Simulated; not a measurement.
Ni2P in space group P-62m (No. 189; Ni on 3g, Ni on 3f, P on 2c, P on 1b), PBEsol in a plane-wave PAW code, all energies at zero smearing, with the estimated change up to a 700 eV cutoff added, with one set of potentials and settings (totals compare only within such a set). Cell of 9 atoms (6 Ni, 3 P): -37055.048 eV.

```csv
element,reference phase,E (eV/atom)
Ni,"Fm-3m, 1 atoms in the cell, spin-polarised",-5804.9762
P,"Cmce, 4 atoms in the cell",-740.0371
```

Formation energy per atom, worked out: (-37055.048 − 6×(-5804.9762) − 3×(-740.0371))/9 = -0.564 eV/atom (-54 kJ per mol of atoms), at 0 K, without zero-point energy or fitted corrections.

Measured, for comparison: ΔH_f (eV/atom) -0.64 [room temperature; 298 K; as given in Amanda Wang, Ryan Kingsbury, Matthew McDermott et al., Scientific Reports (2021), doi:10.1038/s41598-021-94550-5] against -0.56. The calculation is for a static lattice.

The first step of the workflow began from a Materials Project structure, measured or hypothetical; the Crystallography Open Database files this formula in space group No. 189, but the cells were not matched. Its standing as an ambient phase is unchecked. Symmetry was held in the PBEsol relaxation; whether a distortion lowers the energy is not shown. No spin polarisation was allowed. The program gave a warning on the electronic state, which may not be the lowest. The references are the lowest solids computed at this level, not always the standard phases.

Potentials: the later of the program's two PAW sets.
